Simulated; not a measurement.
# SiH5 (doublet): one geometry, many settings at distance Si1–H5 along a hydrogen transfer = 1.988 Å

Aim: run SiH5 (doublet) at one geometry under a spread of methods and options, and see what each costs and gives.

Computed with an electronic-structure code, Gaussian basis. Level: the settings change from run to run.

7 further runs of the same task are left out: 7 that didn't finish.

**1. What is computed**

The geometry derives from fragments relaxed apart (PBE0/def2-TZVP) and kept rigid, so it is no stationary point. A hydrogen atom is moved between rigid fragments.

6 atoms, charge 0, spin multiplicity 2.

Atoms are counted from 1 here; the program's logs count them from 0.

Bond lengths: Si1–H2 1.485 Å, Si1–H3 1.485 Å, Si1–H4 1.485 Å, H5–H6 0.829 Å. Angles: H2–Si1–H3 109.5°, H2–Si1–H4 109.5°, H3–Si1–H4 109.5°.

Geometry (Å):

```xyz
6
H5Si
Si   -0.1010    0.0000    0.0000
H    -0.5959    1.3997    0.0000
H    -0.5959   -0.6999    1.2122
H    -0.5959   -0.6999   -1.2122
H     1.8870    0.0000    0.0000
H     2.7160    0.0000    0.0000
```

**2. CASSCF(7,4)/def2-SVP**

The input, in.yaml:

```yaml
crystal:
  periodic: [false, false, false]
  atoms:
    - {symbol: Si, position_ang: [-0.101033, 0.000000, 0.000000]}
    - {symbol: H, position_ang: [-0.595905, 1.399708, 0.000000]}
    - {symbol: H, position_ang: [-0.595905, -0.699854, 1.212183]}
    - {symbol: H, position_ang: [-0.595905, -0.699854, -1.212183]}
    - {symbol: H, position_ang: [1.886967, 0.000000, 0.000000]}
    - {symbol: H, position_ang: [2.715967, 0.000000, 0.000000]}
basis:
  gaussian: {orbitals: def2-SVP}
magnetization: {spin_polarized: false, initial_magnetization: 1}
correlation: {active_space: {window: {electrons: 7, orbitals: 4}}}
```

Started as:

```sh
$ dft run in.yaml --threads 1 --pin off --events-out ev --progress --plain --max-ram 2393MiB
```

Log:

```text
Functional definition: HF
  name "HF"
  cite "Fock, Z. Phys. 61, 126 (1930) doi:10.1007/BF01340294"
  parent pbe
  exchange = exact_x
  correlation = 0
429 factors; integrals over basis functions are off by at most 1.1e-3 eV
mean field evaluation 1: about -7935.1027 eV, gradient 9.5e0 eV
mean field evaluation 2: about -7935.1028 eV, gradient 9.5e0 eV
mean field evaluation 4: about -7935.7624 eV, gradient 5.3e-1 eV
mean field evaluation 8: about -7935.7672 eV, gradient 4.6e-5 eV
mean field -7935.76717132 eV, -291.6340644897 hartree, gradient 1.2e-6 eV, S^2 0.750000; 0 other end points of the search recorded, 0 dependent functions left out
reference -7935.76717132 eV, -291.6340644897 hartree; 10, 9 occupied and 33, 34 virtual orbitals, 429 factors
state -7935.76717132 eV, -291.6340644897 hartree
Total energy: -7935.76717132 eV, -291.6340644897 hartree
```

Run time: 0.94 s. Hardware: 1 thread of Arm Neoverse N1, shared host.

From the report: 4 determinants; active occupations 2.00, 2.00, 2.00, 1.00. With so small a space the active step adds no correlation: the energy is the mean field's.

**3. BCCD on ROHF/6-31G**

Edit in.yaml of step 2 so:

```diff
@@ -10,4 +10,4 @@
 basis:
-  gaussian: {orbitals: def2-SVP}
+  gaussian: {orbitals: 6-31G}
 magnetization: {spin_polarized: false, initial_magnetization: 1}
-correlation: {active_space: {window: {electrons: 7, orbitals: 4}}}
+correlation: {method: bccd, electrons: all}
```

Launched as before.

Log, cut to the lines that bear on the results:

```text
Functional definition: HF
  name "HF"
  cite "Fock, Z. Phys. 61, 126 (1930) doi:10.1007/BF01340294"
  parent pbe
[...]
300 factors; integrals over basis functions are off by at most 7.8e-4 eV
[...]
mean field -7936.56534200 eV, -291.6633967212 hartree, gradient 8.0e-6 eV, S^2 0.750000; 0 other end points of the search recorded, 0 dependent functions left out
[...]
reference -7936.56534200 eV, -291.6633967212 hartree; 10, 9 occupied and 13, 14 virtual orbitals, 300 factors
second order -1.98039196 eV of doubles, -0.04305064 eV of singles
cycle   1  -2.54035566 eV  change   -5.2e-1 eV  update   6.0e-2
[...]
cycle  10  -2.79167184 eV  change   -6.7e-6 eV  update   3.7e-6
Total energy: -7939.35701384 eV, -291.7659887692 hartree
```

It took 0.99 s on 1 thread of Arm Neoverse N1, shared host.

From the report: correlation -2.7917 eV; largest double amplitude 0.04.

**4. BCCD(T) on ROHF/def2-SVP**

Edit in.yaml of step 3 so:

```diff
@@ -10,4 +10,5 @@
 basis:
-  gaussian: {orbitals: 6-31G}
+  gaussian: {orbitals: def2-SVP}
 magnetization: {spin_polarized: false, initial_magnetization: 1}
-correlation: {method: bccd, electrons: all}
+correlation: {method: bccd_t, electrons: valence}
+output: {forces: true}
```

The command is unchanged.

Log, cut to the lines that bear on the results:

```text
Functional definition: HF
  name "HF"
  cite "Fock, Z. Phys. 61, 126 (1930) doi:10.1007/BF01340294"
  parent pbe
[...]
429 factors; integrals over basis functions are off by at most 1.1e-3 eV
[...]
mean field -7935.76717132 eV, -291.6340644897 hartree, gradient 1.2e-6 eV, S^2 0.750000; 0 other end points of the search recorded, 0 dependent functions left out
5 core orbitals not correlated: weight in the atoms' cores, before any rotation towards them, 1.000 or more for the frozen orbitals, at most 0.000 for the correlated occupied ones
reference -7935.76717132 eV, -291.6340644897 hartree; 5, 4 occupied and 33, 34 virtual orbitals, 429 factors
second order -3.46176339 eV of doubles, -0.05458060 eV of singles
cycle   1  -4.21340281 eV  change   -7.0e-1 eV  update   6.0e-2
[...]
cycle  11  -4.45755627 eV  change    1.7e-7 eV  update   1.6e-6
perturbative correction -0.07716955 eV, -0.0028359287 hartree
[...]
Total energy: -7940.30189714 eV, -291.8007125900 hartree
Atom 0 at    -0.101033     0.000000     0.000000 Å, force    -0.926600    -0.000004     0.000000 eV/Å
Atom 1 at    -0.595905     1.399708     0.000000 Å, force     0.058063     0.081316    -0.000000 eV/Å
Atom 2 at    -0.595905    -0.699854     1.212183 Å, force     0.058065    -0.040656     0.070418 eV/Å
Atom 3 at    -0.595905    -0.699854    -1.212183 Å, force     0.058065    -0.040656    -0.070418 eV/Å
Atom 4 at     1.886967     0.000000     0.000000 Å, force     1.239589    -0.000000     0.000000 eV/Å
Atom 5 at     2.715967     0.000000     0.000000 Å, force    -0.487182     0.000000    -0.000000 eV/Å
Dipole moment:     0.039715     0.000000     0.000000 e Å
```

Wall time 5.5 s (1 thread of Arm Neoverse N1, shared host).

From the report: correlation -4.5347 eV; largest double amplitude 0.04.

**5. CCSDT/def2-mTZVP**

Edit in.yaml of step 4 so:

```diff
@@ -10,5 +10,6 @@
 basis:
-  gaussian: {orbitals: def2-SVP}
-magnetization: {spin_polarized: false, initial_magnetization: 1}
-correlation: {method: bccd_t, electrons: valence}
-output: {forces: true}
+  gaussian: {orbitals: def2-mTZVP}
+magnetization: {spin_polarized: true, initial_magnetization: 1}
+hamiltonian: {xc: {name: PBE0}}
+correlation: {method: ccsdt, electrons: valence}
+scf: {lower_state_search: off}
```

The command is unchanged.

Log, cut to the lines that bear on the results:

```text
Functional definition: PBE0
  name "PBE0"
  cite "Adamo & Barone, J. Chem. Phys. 110, 6158 (1999) doi:10.1063/1.478522"
  cite "Perdew, Burke & Ernzerhof, Phys. Rev. Lett. 77, 3865 (1996) doi:10.1103/PhysRevLett.77.3865"
  parent pbe
[...]
640 factors; integrals over basis functions are off by at most 1.0e-7 eV
[...]
mean field -7952.64404081 eV, -292.2542780038 hartree, gradient 4.6e-6 eV, S^2 0.756064; 0 other end points of the search recorded, 0 dependent functions left out
5 core orbitals not correlated: weight in the atoms' cores, before any rotation towards them, 1.000 or more for the frozen orbitals, at most 0.000 for the correlated occupied ones
reference -7938.03802444 eV, -291.7175168027 hartree; 5, 4 occupied and 27, 28 virtual orbitals, 640 factors
second order -2.60981452 eV of doubles, -0.13189060 eV of singles
cycle   1  -3.20696046 eV  change   -4.7e-1 eV  update   5.9e-2
[...]
cycle  13  -3.52827090 eV  change   -3.1e-7 eV  update   4.2e-7
Total energy: -7941.56629534 eV, -291.8471783669 hartree
Checks for a lower state left out: stability, starts, cluster_reference, orbital_swaps, neighbouring_geometries, increment
```

Wall time 6.5 s (1 thread of Arm Neoverse N1, shared host).

From the report: ⟨S²⟩ of the determinant 0.756 (pure doublet: 0.75); correlation -3.5283 eV; T1 0.012; largest double amplitude 0.03. The orbitals are Kohn-Sham ones, so correlation energy and T1 don't compare with those on Hartree-Fock orbitals.

**6. The runs in one table**

```
                              level  correlated  functions  energy (eV)    time
               CASSCF(7,4)/def2-SVP                     43   -7935.7672  0.94 s
                 BCCD on ROHF/6-31G         all         23   -7939.3570  0.99 s
           BCCD(T) on ROHF/def2-SVP     valence         43   -7940.3019   5.5 s
CCSDT/def2-mTZVP (on PBE0 orbitals)     valence         37   -7941.5663   6.5 s
```

**7. Results**

```
quantity                                       value
    runs                                           4
quickest                CASSCF(7,4)/def2-SVP, 0.94 s
 slowest  CCSDT/def2-mTZVP (on PBE0 orbitals), 6.5 s
```

**Reading.** Total energies in different bases, with other cores or another treatment of relativity can't be set against each other. CCSDT/def2-mTZVP (on PBE0 orbitals) took 7 times as long as CASSCF(7,4)/def2-SVP; the jobs differ in more than the method.
